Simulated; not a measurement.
Q: HfS2 (CdI2 type, space group No. 164) is relaxed with DFT-r²SCAN+D4 with PAW potentials. What lattice parameters of the conventional cell result?

A: a = 3.637 Å, c = 5.963 Å.

Q: Give the free coordinates with the occupied sites.

A: In one choice of origin and axes:

| atom | site | symmetry | x | y | z |
|---|---|---|---|---|---|
| Hf | 1a | -3m. | 0.0000 | 0.0000 | 0.0000 |
| S | 2d | 3m. | 0.3333 | 0.6667 | 0.2405 |

Q: Is it a metal or does it have a gap at this level?

A: A gap of 1.43 eV, indirect.

Measured, for comparison: gap (eV) 1.80 [fundamental, indirect; temperature not stated; as given in Miłosz Rybak, Tomasz Woźniak, Magdalena Birowska et al., Nanomaterials (2022), arXiv:2210.12074] against 1.43 (1.42 with spin–orbit coupling); HSE06 1.94; a (Å) 3.635 [temperature not stated; as given in Torbjörn Björkman, The Journal of Chemical Physics (2014), arXiv:1406.2436] against 3.637; c (Å) 5.830 [temperature not stated; as given in Torbjörn Björkman, The Journal of Chemical Physics (2014), arXiv:1406.2436] against 5.963. The calculation is for a static lattice.

Space group P-3m1 (CdI2 type). The r²SCAN+D4 relaxation kept the symmetry of its start. The run is not spin-polarised. Scalar-relativistic: spin–orbit coupling is off unless named, which matters more the heavier the elements.

Potentials: the later of the program's two PAW sets.
